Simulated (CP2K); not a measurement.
# SiH3Cl (chlorosilane): a chain of runs

Wanted: a structure relaxation (PM6), then the harmonic vibrations of SiH3Cl (chlorosilane). 

The results are computed with CP2K 2026.2.

1 further run of the same task is left out (set aside as unsound or not needed).

**The experiment to reproduce.**

NIST CCCBDB quotes, for the gas: dipole moment 1.31 D.

From NIST-JANAF tables, for the gas at 298.15 K: heat of formation -33.9 kcal/mol.

The runs below are set against these values where they give the same quantity.

**1. Starting point**

SiH3Cl has 5 atoms, charge 0, and is taken as a singlet. SMILES: `[SiH3]Cl`. The shape is that of a PBE0-D4/def2-TZVP optimisation. The run starts from this shape.

Bond lengths: Si1–Cl2 2.054 Å, Si1–H3 1.481 Å, Si1–H4 1.481 Å, Si1–H5 1.481 Å. Angles: Cl2–Si1–H3 108.5°, Cl2–Si1–H4 108.5°, Cl2–Si1–H5 108.5°, H3–Si1–H4 110.4°, H3–Si1–H5 110.4°, H4–Si1–H5 110.4°.

**2. A geometry optimisation at PM6 (run 1)**

Contents of mol.inp:

```
&FORCE_EVAL
    METHOD Quickstep
    &DFT
        &QS
            METHOD PM6
            EPS_DEFAULT 1.0E-10
            &SE
                &COULOMB
                    CUTOFF [angstrom] 50
                    RC_RANGE [angstrom] 0
                &END COULOMB
                &EXCHANGE
                    CUTOFF [angstrom] 50
                    RC_RANGE [angstrom] 0
                &END EXCHANGE
            &END SE
        &END QS
        ! cluster boundary conditions
        &POISSON
            PERIODIC NONE
            POISSON_SOLVER ANALYTIC
        &END POISSON
        &SCF
            SCF_GUESS ATOMIC
            EPS_SCF 1.0E-07
            MAX_SCF 100
            ADDED_MOS 2
            &DIAGONALIZATION
                ALGORITHM STANDARD
            &END DIAGONALIZATION
            &MIXING
                METHOD DIRECT_P_MIXING
                ALPHA 0.4
            &END MIXING
        &END SCF
        ! extra output
        &PRINT
            &MOMENTS
                PERIODIC F
                REFERENCE COM
                MAX_MOMENT 1
            &END MOMENTS
            &MULLIKEN OFF
            &END MULLIKEN
            &HIRSHFELD OFF
            &END HIRSHFELD
        &END PRINT
    &END DFT
    ! structure
    &SUBSYS
        &CELL
            ABC 10.8 10.1 10.4
            PERIODIC NONE
        &END CELL
        &COORD
            Si     4.844300     4.613750     5.287000
            Cl     6.794600     4.081650     5.647800
            H      4.005400     4.106850     6.397000
            H      4.421600     4.009450     4.003000
            H      4.765500     6.090550     5.213200
        &END COORD
    &END SUBSYS
&END FORCE_EVAL

! ionic moves
&MOTION
    &GEO_OPT
        OPTIMIZER BFGS
        MAX_ITER 100
        MAX_FORCE 1.0E-04
        RMS_FORCE 6.7E-05
    &END GEO_OPT
    ! extra output
    &PRINT
        &TRAJECTORY
            &EACH
                GEO_OPT 1
            &END EACH
        &END TRAJECTORY
        &FORCES ON
            &EACH
                GEO_OPT 1
            &END EACH
        &END FORCES
        &RESTART OFF
        &END RESTART
        &RESTART_HISTORY OFF
        &END RESTART_HISTORY
    &END PRINT
&END MOTION

&GLOBAL
    PROJECT mol
    RUN_TYPE GEO_OPT
    PRINT_LEVEL LOW
&END GLOBAL
```

Command:

```
OMP_NUM_THREADS=1 cp2k.psmp -i mol.inp -o mol.out
```

What it wrote:

```text
CP2K| version string:                                       CP2K version 2026.2
[...]
 GLOBAL| Method name                                                        CP2K
[...]
 GLOBAL| Run type                                                        GEO_OPT
[...]
                             - Atoms:                                          5
[...]
                             - Spherical basis functions:                     21
[...]
 Number of electrons:                                                         14
[...]
     1 P_Mix/Diag. 0.40E+00    0.0     0.77987677       -11.4765707935 -1.15E+01
[...]
  *** SCF run converged in    19 steps ***
[...]
 ENERGY| Total FORCE_EVAL ( QS ) energy [hartree]            -13.566357314381809
[...]
 OPT| Step number                                                              0
[...]
 OPT| Total energy [hartree]                                      -13.5663573144
[...]
 OPT| Step number                                                              3
[...]
 OPT| Total energy [hartree]                                      -13.5666967441
[...]
 OPT| Step number                                                              4
[...]
 OPT| Total energy [hartree]                                      -13.5666968886
[...]
 ***                    GEOMETRY OPTIMIZATION COMPLETED                      ***
[...]
    10 DIIS/Diag.  0.63E-07    0.0     0.00000002       -13.5666968886  3.91E-14
  *** SCF run converged in    10 steps ***
  Core-core repulsion energy [eV]:                            337.43876868924031
  Core Hamiltonian energy [eV]:                              -565.18562309162837
  Two-electron integral energy [eV]:                         -282.84348459930567
  Electronic energy [eV]:                                    -706.60736539128118
  Total energy [eV]:                                         -369.16859670204087
  Atomic reference energy [eV]:                               367.81394680862496
  Heat of formation [kcal/mol]:                               -31.23897113765262
[...]
 SE_DIPOLE| Moment [Debye]          1.59768437      -0.43586995       0.29552734
 SE_DIPOLE| Derivative [a.u.]       0.00000000       0.00000000       0.00000000
 ENERGY| Total FORCE_EVAL ( QS ) energy [hartree]            -13.566696888629338
[...]
```

Run time: 0.94 s. Hardware: 1 thread of Intel Xeon 6975P-C (Granite Rapids), shared host; peak memory 0.19 GiB.

Steps, from the record of the run:

```
step  energy from the first frame kept (eV)  largest force (eV/Å)
   1                                 0.0000                0.1993
   2                                -0.0017                0.0216
   3                                -0.0017                0.0074
   4                                -0.0017                0.0016
   5                                -0.0017                0.0016
```

After the run. Bond lengths: Si1–Cl2 2.086 Å, Si1–H3 1.471 Å, Si1–H4 1.471 Å, Si1–H5 1.471 Å. Angles: Cl2–Si1–H3 108.3°, Cl2–Si1–H4 108.3°, Cl2–Si1–H5 108.3°, H3–Si1–H4 110.6°, H3–Si1–H5 110.6°, H4–Si1–H5 110.6°.

**3. Vibrational wavenumbers at PM6 (run 2)**

Contents of cp2k_ase.py:

```python
import numpy as np
from ase import Atoms
from ase.calculators.cp2k import CP2K
from ase.vibrations import Vibrations
from ase.thermochemistry import IdealGasThermo

atoms = Atoms(['Si', 'Cl', 'H', 'H', 'H'],
              positions=[(4.833169, 4.616765, 5.284978),
                         (6.814542, 4.076222, 5.651471),
                         (4.004406, 4.110808, 6.390509),
                         (4.418548, 4.013849, 4.008412),
                         (4.760736, 6.084606, 5.212631)])
atoms.set_cell([10.8, 10.1, 10.4])
atoms.center()
inp = """
&FORCE_EVAL
 METHOD QS
 &DFT
  &QS
   METHOD PM6
   EPS_DEFAULT 1.0E-10
   &SE
    &COULOMB
     CUTOFF [angstrom] 50
     RC_RANGE [angstrom] 0
    &END COULOMB
    &EXCHANGE
     CUTOFF [angstrom] 50
     RC_RANGE [angstrom] 0
    &END EXCHANGE
   &END SE
  &END QS
  &POISSON
   PERIODIC NONE
   POISSON_SOLVER ANALYTIC
  &END POISSON
  &SCF
   SCF_GUESS ATOMIC
   EPS_SCF 1.0E-08
   MAX_SCF 100
   ADDED_MOS 2
   &DIAGONALIZATION
    ALGORITHM STANDARD
   &END DIAGONALIZATION
   &MIXING
    METHOD DIRECT_P_MIXING
    ALPHA 0.4
   &END MIXING
  &END SCF
  &PRINT
   &MOMENTS
    PERIODIC F
    REFERENCE COM
    MAX_MOMENT 1
   &END MOMENTS
   &MULLIKEN OFF
   &END MULLIKEN
   &HIRSHFELD OFF
   &END HIRSHFELD
  &END PRINT
 &END DFT
 &SUBSYS
 &END SUBSYS
&END FORCE_EVAL
"""
cp2k = CP2K(command="cp2k.psmp -s", label="molecule", inp=inp, basis_set=None, basis_set_file=None, potential_file=None, pseudo_potential=None, xc=None, cutoff=None, max_scf=None, charge=None, uks=False,
            force_eval_method=None, print_level="LOW", poisson_solver=None, stress_tensor=False)
atoms.calc = cp2k
energy = atoms.get_potential_energy()
print(f"energy {energy:.6f} eV")
vib = Vibrations(atoms, delta=0.02)
vib.run()
vib.summary()
modes = vib.get_energies()[-9:]
thermo = IdealGasThermo(vib_energies=modes, potentialenergy=energy, atoms=atoms, geometry="nonlinear", symmetrynumber=3, spin=0, ignore_imag_modes=True)
thermo.get_gibbs_energy(temperature=500, pressure=101325.0)
```

Command:

```
OMP_NUM_THREADS=1 python cp2k_ase.py
```

What it wrote:

```text
energy -369.168597 eV
---------------------
  #    meV     cm^-1
---------------------
  0    0.7i      5.5i
  1    0.0i      0.3i
  2    0.0i      0.0i
  3    0.0       0.2
  4    0.5       3.8
  5    0.9       7.0
  6   57.2     461.1
  7   66.7     537.7
  8   66.7     537.9
  9  112.0     903.0
 10  112.0     903.2
 11  112.7     908.6
 12  261.1    2106.2
 13  264.1    2130.1
 14  264.1    2130.1
---------------------
Zero-point energy: 0.659 eV
Enthalpy components at T = 500.00 K:
===============================
Enthalpy components at T = 500.00 K:
===============================
E_pot               -369.169 eV
E_ZPE                  0.658 eV
Cv_trans (0->T)        0.065 eV
Cv_rot (0->T)          0.065 eV
Cv_vib (0->T)          0.085 eV
-------------------------------
U                   -368.296 eV
===============================
(C_v -> C_p)           0.043 eV
-------------------------------
H                   -368.253 eV
===============================

Entropy components at T = 500.00 K and P = 101325.0 Pa:
=================================================
{"":15s}{"S":13s}     {"T*S:13s}
S_trans (1 bar)    0.0017822 eV/K        0.891 eV
S_rot              0.0009278 eV/K        0.464 eV
S_elec             0.0000000 eV/K        0.000 eV
S_vib              0.0002589 eV/K        0.129 eV
S (1 bar -> P)    -0.0000011 eV/K       -0.001 eV
-------------------------------------------------
S                  0.0029679 eV/K        1.484 eV
=================================================

Free energy components at T = 500.00 K and P = 101325.0 Pa:
=======================
    H       -368.253 eV
 -T*S         -1.484 eV
-----------------------
    G       -369.737 eV
=======================
```

molecule.out:

```text
CP2K| version string:                                       CP2K version 2026.2
 CP2K| Input file name                                              molecule.inp

[... 111 lines left out ...]
  *** SCF run converged in    30 steps ***
[... 55 lines left out ...]
  Total energy [eV]:                                         -369.16411178367770
[... 56 lines left out ...]
  Heat of formation [kcal/mol]:                               -31.13296638054569
[... 57 lines left out ...]
 SE_DIPOLE| Dipole type                                             non-periodic
[... 57 lines left out ...]
 SE_DIPOLE| Moment [a.u.]           0.64177874      -0.20691598       0.11868975
[... 57 lines left out ...]
 SE_DIPOLE| Moment [Debye]          1.62039021      -0.44253234       0.38102659
[... 51 lines left out ...]
 SE_DIPOLE| Derivative [a.u.]       0.00000000       0.00000000       0.00000000
[... 9 lines left out ...]
 Number of orbital functions:                                                 21
 Number of independent orbital functions:                                     21

 SCF WAVEFUNCTION OPTIMIZATION

  Step     Update method      Time    Convergence         Total energy    Change
  ------------------------------------------------------------------------------
     1 P_Mix/Diag. 0.40E+00    0.0     0.02991097       -13.5623566976 -1.36E+01
     2 P_Mix/Diag. 0.40E+00    0.0     0.02225224       -13.5636397387 -1.28E-03
     3 DIIS/Diag.  0.18E-02    0.0     0.02571245       -13.5645917619 -9.52E-04
     4 DIIS/Diag.  0.75E-03    0.0     0.00221986       -13.5665995090 -2.01E-03
     5 DIIS/Diag.  0.12E-02    0.0     0.00154439       -13.5665838742  1.56E-05
     6 DIIS/Diag.  0.89E-03    0.0     0.00434151       -13.5665952680 -1.14E-05
     7 DIIS/Diag.  0.21E-04    0.0     0.00004634       -13.5666083812 -1.31E-05
     8 DIIS/Diag.  0.11E-04    0.0     0.00003818       -13.5666083871 -5.85E-09
     9 DIIS/Diag.  0.24E-05    0.0     0.00001
```

Wall time 2.5 s (1 thread of Intel Xeon 6975P-C (Granite Rapids), shared host); peak memory 0.19 GiB.

**4. What came out**

| quantity | value |
| --- | --- |
| run 1, PM6: total energy at the end | -13.56670 Eh |
| run 1, PM6: dipole moment | 1.68 D |
| run 1, PM6: heat of formation | -31.2 kcal/mol |
| run 2, PM6: lowest harmonic wavenumber | 461 cm⁻¹ |
| run 2, PM6: highest harmonic wavenumber | 2130 cm⁻¹ |
| run 2, PM6: zero-point energy | 63.5 kJ/mol |
| run 2, PM6: ideal-gas entropy at 500 K (symmetry number 3 as used) | 68.4 cal/(mol K) |

What this shows: The optimisation (run 1, PM6) took 4 steps. Experiment gives 1.31 D for the dipole moment (NIST CCCBDB), so the computed value is 0.37 D (28 %) too high. The measured heat of formation at 298 K is -33.9 kcal/mol (NIST-JANAF tables); the method is off by +2.7 kcal/mol. All 9 modes (run 2, PM6) are real, so the shape is a minimum at this level.
